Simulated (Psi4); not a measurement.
**CH4 (SMILES C): PBE/4ZaPa-NR (density fitting, sweep point 3)**

Aim: the vertical electron affinity of CH4 at PBE/4ZaPa-NR (density fitting, sweep point 3), from 2 runs. 

The calculation is run with Psi4 1.11.

**Experimental background.**

For the antisymmetric C–H stretch $\nu_3$ of CH$_4$, operando infrared (DRIFTS) spectra give $3016\ \mathrm{cm^{-1}}$ at 503 K for product gas over a Ni–Ga/SiO$_2$ catalyst [1]. The methane band followed over Pd/CeO$_2$ at 473 K in an electric field is at $3016.6\ \mathrm{cm^{-1}}$ [2]. Raman spectra of a natural gas mixture enclosed in fluorite, at room temperature, put $\nu_3$ at $3013\ \mathrm{cm^{-1}}$, as a weak, broad peak [3]; that breadth may account for the difference. The same spectra show the symmetric stretch $\nu_1$ at $2911\ \mathrm{cm^{-1}}$ and the overtone $2\nu_2$ at $3064\ \mathrm{cm^{-1}}$ [3]. This $\nu_1$ is a few wavenumbers below the usual value for dilute methane.

Anharmonicity decides the comparison for the stretches: it lowers them by roughly 4 % from their harmonic values, far more than the spread in $\nu_3$.

The bend $\nu_2$ appears near $1535\ \mathrm{cm^{-1}}$ in coherent Raman spectra at room temperature and atmospheric pressure. This is the centre of an unresolved Q branch, which moves by about $5\ \mathrm{cm^{-1}}$ either way with probe delay [6], so it tests a calculated bend only to within several wavenumbers.

The rotational constants come from high-resolution infrared spectra of deuterated species and need the matching isotopic masses. In the ground vibrational state, $B_0$ is $3.880\ \mathrm{cm^{-1}}$ for CH$_3$D and $3.278 \pm 0.001\ \mathrm{cm^{-1}}$ for CD$_3$H [4]. For CH$_2$D$_2$, $A_0$, $B_0$ and $C_0$ are 4.303, 3.504 and $3.049\ \mathrm{cm^{-1}}$ [5]. The upper state of its C-type band, tentatively assigned as $\nu_3+\nu_6$, has $A$, $B$ and $C$ of 4.255, 3.590 and $3.151\ \mathrm{cm^{-1}}$ [5]; these do not describe the ground-state structure.

At the carbon K-edge, X-ray absorption of neutral CH$_4$ is strongest at 288.0 eV, assigned to C1s→3p. A weak feature at 287.0 eV is assigned to C1s→3s, made visible by vibronic coupling, and C1s→3d absorption begins at 288.7 eV, where the higher $n$p structure ends [7]. A dipole calculation at the fixed tetrahedral geometry gives the 3s line no intensity, so only its energy can be compared, and the measured peak includes vibrational excitation on top of the electronic transition.

Sources

[1] "Structure and Role of a Ga-Promoter in Ni-Based Catalysts for the Selective Hydrogenation of CO2 to Methanol" (2024, doi:10.1021/jacsau.3c00677)
[2] "Surface Protonics Promotes Catalysis" (2016, doi:10.1038/srep38007)
[3] "Phase transitions in natural C-O-H-N-S fluid inclusions - implications for gas mixtures and the behavior of solid H2S at low temperatures" (2021, doi:10.1038/s41467-021-27269-6)
[4] "Some Vibrational-Rotational Bands of Deuterated Methanes" (1959, doi:10.6028/jres.063A.007)
[5] "Analysis of Two Infrared Bands of CH2D2" (1963, doi:10.6028/jres.067A.004)
[6] "The ro-vibrational $\nu_2$ mode spectrum of methane investigated by ultrabroadband coherent Raman spectroscopy" (2023, arXiv:2307.12740)
[7] "Few-femtosecond electronic and structural rearrangements of CH$_4^+$ driven by the Jahn-Teller effect" (2023, arXiv:2311.14013)

This is context; the session makes no direct comparison.

### Step 1. The structure to begin with

CH4: 5 atoms, total charge 0, spin state singlet. SMILES: `C`. The shape is that of a PBE0-D4/def2-TZVP optimisation.

Bond lengths: C1–H2 1.090 Å, C1–H3 1.090 Å, C1–H4 1.090 Å, C1–H5 1.090 Å. Angles: H2–C1–H3 109.5°, H2–C1–H4 109.5°, H2–C1–H5 109.5°, H3–C1–H4 109.5°, H3–C1–H5 109.5°, H4–C1–H5 109.5°.

### Step 2. The energy at PBE/4ZaPa-NR (density fitting, sweep point 3)

File input.dat:

```
memory 1.6 GB

molecule {
  0 1
  C      0.000000     0.000000     0.000000
  H      0.159000    -0.243200     1.050200
  H     -1.006700     0.395200    -0.132900
  H      0.119700    -0.899500    -0.603300
  H      0.728100     0.747400    -0.313900
  units angstrom
  symmetry c1
}

set {
  basis                4ZaPa-NR
  puream               true
  scf_type             df
  dft_radial_points    99
  dft_spherical_points 590
}

E, wfn = energy("pbe", return_wfn=True)
print_variables()
```

On the command line:

```
$ psi4 -i input.dat -o output.dat -n 1
```

output.dat, shortened:

```text
[...]
  Running in c1 symmetry.
[...]
  Nuclear repulsion =   13.439764271567618
[...]
  Multiplicity = 1
[...]
  Nalpha       = 5
  Nbeta        = 5
[...]
    Number of basis functions: 231
[...]
   @DF-RKS iter   1:   -40.10135728369139   -1.44548e-01   3.79305e-03 DIIS/ADIIS
[...]
   @DF-RKS iter   6:   -40.46726835757651   -4.11480e-07   5.97852e-08 DIIS
[...]
    Orbital Energies [Eh]
    ---------------------
    Doubly Occupied:
       1A     -9.862497     2A     -0.626670     3A     -0.347158
       4A     -0.347140     5A     -0.347131
[...]
  @DF-RKS Final Energy:   -40.46726835757651
   => Energetics <=
    Nuclear Repulsion Energy =             13.4397642715676184
    One-Electron Energy =                 -79.8667375454734270
    Two-Electron Energy =                  32.7914535967587426
    DFT Exchange-Correlation Energy =      -6.8317486804294356
    Empirical Dispersion Energy =           0.0000000000000000
    VV10 Nonlocal Energy =                  0.0000000000000000
    Total Energy =                        -40.4672683575765078
[...]
 Multipole Moments:
 ------------------------------------------------------------------------------------
     Multipole            Electronic (a.u.)      Nuclear  (a.u.)        Total (a.u.)
 ------------------------------------------------------------------------------------
 L = 1.  Multiply by 2.5417464519 to convert [e a0] to [Debye]
 Dipole X            :         -0.0000560            0.0000702            0.0000142
 Dipole Y            :          0.0000747           -0.0000702            0.0000045
 Dipole Z            :         -0.0000551            0.0000702            0.0000151
 Magnitude           :                                                    0.0000212
[...]
```

It took 38 s on 1 thread of Intel Xeon Platinum 8259CL at 2.50GHz (Skylake/Cascade Lake), shared host; peak memory 1.1 GiB.

### Step 3. The doublet anion at the same level

File input.in:

```
memory 1600 MB

molecule m {
  -1 2
  C      0.000000     0.000000     0.000000
  H      0.159000    -0.243200     1.050200
  H     -1.006700     0.395200    -0.132900
  H      0.119700    -0.899500    -0.603300
  H      0.728100     0.747400    -0.313900
  symmetry c1
}

set basis 4ZaPa-NR
set reference uks
set puream true
set scf_type df
set dft_radial_points 99
set dft_spherical_points 590
set maxiter 100

result, w = energy("pbe", return_wfn=True)
print_variables()
```

On the command line:

```
$ psi4 input.in input.out -n 1
```

input.out, shortened:

```text
[...]
  Running in c1 symmetry.
[...]
  Nuclear repulsion =   13.439764271567618
[...]
  Multiplicity = 2
[...]
  Nalpha       = 6
  Nbeta        = 5
[...]
    Number of basis functions: 231
[...]
   @DF-UKS iter   1:   -39.91108236618366    4.57269e-02   4.21892e-03 DIIS/ADIIS
[...]
   @DF-UKS iter   7:   -40.46290272210258   -8.63531e-07   6.23976e-07 DIIS
[...]
   @S^2 Observed:                7.500207304E-01
[...]
    Orbital Energies [Eh]
    ---------------------
    Alpha Occupied:
       1A     -9.761142     2A     -0.525698     3A     -0.246450
       4A     -0.246427     5A     -0.246419     6A      0.029491
    Alpha Virtual:
       7A      0.040335     8A      0.040335     9A      0.040335
      10A      0.083334    11A      0.115908    12A      0.115910
      13A      0.115912    14A      0.135224    15A      0.135226
      16A      0.135229    17A      0.185682    18A      0.232687
      19A      0.232691    20A      0.232699    21A      0.240073
      22A      0.240079    23A      0.301923    24A      0.301925
      25A      0.301925    26A      0.318459    27A      0.356180
[...]
  @DF-UKS Final Energy:   -40.46290272210258
   => Energetics <=
    Nuclear Repulsion Energy =             13.4397642715676184
    One-Electron Energy =                 -80.8640468535510593
    Two-Electron Energy =                  33.8412602749589553
    DFT Exchange-Correlation Energy =      -6.8798804150780830
    Empirical Dispersion Energy =           0.0000000000000000
    VV10 Nonlocal Energy =                  0.0000000000000000
    Total Energy =                        -40.4629027221025765
[...]
 Multipole Moments:
 ------------------------------------------------------------------------------------
     Multipole            Electronic (a.u.)      Nuclear  (a.u.)        Total (a.u.)
 ------------------------------------------------------------------------------------
 L = 1.  Multiply by 2.5417464519 to convert [e a0] to [Debye]
 Dipole X            :          0.0000297            0.0000702            0.0000999
 Dipole Y            :         -0.0001421           -0.0000702           -0.0002123
 Dipole Z            :          0.0000400            0.0000702            0.0001101
 Magnitude           :                                                    0.0002592
[...]
```

Wall time 76 s (1 thread of Intel Xeon Platinum 8259CL at 2.50GHz (Skylake/Cascade Lake), shared host); peak memory 1.1 GiB.

### Step 4. Outcome

At PBE/4ZaPa-NR (density fitting, sweep point 3):

```
                                         quantity         value
                        singlet CH4: total energy  -40.46727 Eh
                       singlet CH4: dipole moment        0.00 D
                         singlet CH4: HOMO energy      -9.45 eV
                         singlet CH4: LUMO energy      -0.41 eV
                       singlet CH4: HOMO–LUMO gap       9.04 eV
                      doublet anion: total energy  -40.46290 Eh
doublet anion: HOMO energy (highest over α and β)       0.80 eV
 doublet anion: LUMO energy (lowest over α and β)       1.10 eV
                              doublet anion: ⟨S²⟩         0.750
vertical electron affinity (to the doublet anion)     -0.119 eV
```

The anion lies 0.12 eV (2.7 kcal/mol) above the neutral: the electron isn't bound at this level, and such a value depends on the basis. Without diffuse functions anions come out too high. The HOMO (doublet anion) lies at positive energy, 0.80 eV, as semi-local functionals often give for anions; only total energies tell whether the electron is bound.
